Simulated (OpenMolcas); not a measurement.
# M06-HF/6-31G(d) (spherical functions) run of CHCl3 (chloroform)

What is the vertical electron affinity of CHCl3 (chloroform) at M06-HF/6-31G* (spherical functions)? 

Program for the calculation: OpenMolcas 26.06.

3 further runs of the same task are left out: 2 that didn't finish, 1 set aside as unsound or not needed.

**The experiment to reproduce.**

NIST CCCBDB quotes, for the gas: dipole moment 1.01 D.

The runs below are set against these values where they give the same quantity.

## (1) Starting point

CHCl3 has 5 atoms, charge 0, and is taken as a singlet. SMILES: `ClC(Cl)Cl`. The shape is that of a PBE0-D4/def2-TZVP optimisation.

Bond lengths: Cl1–C2 1.759 Å, C2–Cl3 1.759 Å, C2–Cl4 1.759 Å, C2–H5 1.085 Å. Angles: Cl1–C2–Cl3 111.2°, Cl1–C2–Cl4 111.2°, Cl3–C2–Cl4 111.1°, Cl1–C2–H5 107.7°, Cl3–C2–H5 107.7°, Cl4–C2–H5 107.7°.

## (2) Energy and gradient at M06-HF/6-31G(d) (spherical functions)

Contents of job.inp:

```
&gateway
  baslib=$CurrDir
  coord
  5
  bohr
  Cl    -1.26891330     0.74304031     2.92004260
  C      0.09467528     0.16423610    -0.05569023
  Cl     2.33165748    -2.28932761     0.10659945
  Cl    -2.23458225    -0.48528167    -2.33670304
  H      1.07714389     1.86733287    -0.63428657
  basis=6-31Gs
  group=NoSym

&seward

&scf
  ksdft=M06HF
  prorbitals=1 1

&alaska
```

The basis set 6-31G* is read from a file made from the Basis Set Exchange's data (not shown).

The run is started by

```bash
$ export MOLCAS_MEM=1860
$ pymolcas job.inp > job.log
```

The program printed (excerpt; [...] marks lines left out):

```text
--- Start Module: gateway ---
[...]
--- Stop Module: gateway /rc=_RC_ALL_IS_WELL_ ---
[...]
      Basis functions           70
[...]
--- Start Module: scf ---
[...]
       Convergence after  11 Iterations
[...]
::    Total KS-DFT energy                           -1419.1597829307
[...]
      Total spin, S                                     0.0000000000
[...]
      Total electronic charge=   58.000000
      Total            charge=   -0.000000
[...]
      Dipole Moment (debye):
      Origin of the operator (angstrom)=   -0.1739   -0.3015    0.1024
                   X=  6.2743E-01               Y=  1.0874E+00               Z= -3.6905E-01           Total=  1.3086E+00
      Quadrupole Moment (debye*angstrom):
[...]
--- Stop Module: scf /rc=_RC_ALL_IS_WELL_ ---
[...]
--- Start Module: alaska ---
[...]
 *              Molecular gradients               *
 **************************************************
  Irreducible representation: a
 ------------------------------------------------------------------------------------------
                              X                       Y                       Z
 ------------------------------------------------------------------------------------------
  CL1               1.92153147470187E-03   -9.31644354134065E-04   -4.02125515163121E-03
  C2               -3.54371700051725E-03   -6.49227853528878E-03    2.57776660845854E-03
  CL3              -2.91622018969306E-03    3.32890142476749E-03   -5.22766152700292E-04
  CL4               3.07737375625194E-03    1.37139116581442E-03    2.82383019075283E-03
  H5                1.46103195936709E-03    2.72363029882428E-03   -8.57575494868090E-04
 ------------------------------------------------------------------------------------------
--- Stop Module: alaska /rc=_RC_ALL_IS_WELL_ ---
[...]
```

Run time: 10 s. Hardware: 1 thread of Arm Neoverse V1, shared host; peak memory 0.41 GiB.

## (3) The doublet anion, same level

Contents of job.inp:

```
>>> EXPORT MOLCAS_PRINT=2

&GATEWAY
  BasLib = $CurrDir
  Coord
  5
  bohr
  Cl    -1.26891330     0.74304031     2.92004260
  C      0.09467528     0.16423610    -0.05569023
  Cl     2.33165748    -2.28932761     0.10659945
  Cl    -2.23458225    -0.48528167    -2.33670304
  H      1.07714389     1.86733287    -0.63428657
  Basis = 6-31Gs
  Group = NoSym

&SEWARD

&SCF
  UHF
  Charge = -1
  Spin = 2
  KSDFT = M06HF
  PrOrbitals = 1 1

&ALASKA
```

The basis set 6-31G* is read from a file made from the Basis Set Exchange's data (not shown).

The run is started by

```bash
$ export MOLCAS_MEM=1860
$ pymolcas job.inp > job.log
```

The program printed (excerpt; [...] marks lines left out):

```text
--- Start Module: gateway ---
[...]
--- Stop Module: gateway /rc=_RC_ALL_IS_WELL_ ---
[...]
      Basis functions           70
[...]
--- Start Module: scf ---
[...]
       Convergence after  20 Iterations
[...]
::    Total KS-DFT energy                           -1419.0933668571
[...]
      Total spin, S                                     0.5039307494
[...]
      Total electronic charge=   59.000000
      Total            charge=   -1.000000
[...]
      Dipole Moment (debye):
      Origin of the operator (angstrom)=   -0.1739   -0.3015    0.1024
                   X=  6.4680E-01               Y=  1.1341E+00               Z= -3.6158E-01           Total=  1.3547E+00
      Center of Charge (angstrom)
[...]
--- Stop Module: scf /rc=_RC_ALL_IS_WELL_ ---
[...]
--- Start Module: alaska ---
[...]
 *              Molecular gradients               *
 **************************************************
  Irreducible representation: a
 ------------------------------------------------------------------------------------------
                              X                       Y                       Z
 ------------------------------------------------------------------------------------------
  CL1              -3.04479364162118E-02   -5.13408882707189E-03    5.27685541318377E-02
  C2               -3.43855552128427E-02   -6.09798380697244E-02    1.98493124169550E-02
  CL3               2.67856022021320E-02   -5.30897928447587E-02    7.34029598436778E-03
  CL4              -4.50063874435038E-02   -2.47882724886415E-02   -3.11033880467892E-02
  H5                8.30542768704126E-02    1.43991992230216E-01   -4.88547744863845E-02
 ------------------------------------------------------------------------------------------
--- Stop Module: alaska /rc=_RC_ALL_IS_WELL_ ---
[...]
```

Run time: 17 s. Hardware: 1 thread of Arm Neoverse V1, shared host; peak memory 0.41 GiB.

## (4) What came out

Level: M06-HF/6-31G* (spherical functions).

| quantity | value |
| --- | --- |
| singlet CHCl3: total energy | -1419.15978 Eh |
| singlet CHCl3: dipole moment | 1.31 D |
| singlet CHCl3: HOMO energy | -12.40 eV |
| singlet CHCl3: LUMO energy | 2.12 eV |
| singlet CHCl3: HOMO–LUMO gap | 14.52 eV |
| singlet CHCl3: largest force on an atom | 0.403 eV/Å |
| doublet anion: total energy | -1419.09337 Eh |
| doublet anion: HOMO energy (highest over α and β) | 1.02 eV |
| doublet anion: LUMO energy (lowest over α and β) | 8.44 eV |
| doublet anion: ⟨S²⟩ | 0.758 |
| vertical electron affinity (to the doublet anion) | -1.807 eV |

What this shows: This program's gradients are faulty for this kind of reference, so any forces in the log (doublet anion) can't be trusted; the energy can. The anion lies 1.81 eV (174 kJ/mol) above the neutral: the electron isn't bound at this level, and such a value depends on the basis. Without diffuse functions anions come out too high. The largest force (singlet CHCl3) is 0.40 eV/Å: the shape isn't a stationary point for this species at this level. Mulliken charges (singlet CHCl3) run from -0.51 on C2 to +0.31 on H5; they depend strongly on the basis. At M06-HF/6-31G*: The measured dipole moment is 1.01 D (NIST CCCBDB); the computed value is 0.30 D (30 %) too high. The HOMO (doublet anion) lies at positive energy, 1.02 eV; only total energies tell whether the electron is bound.
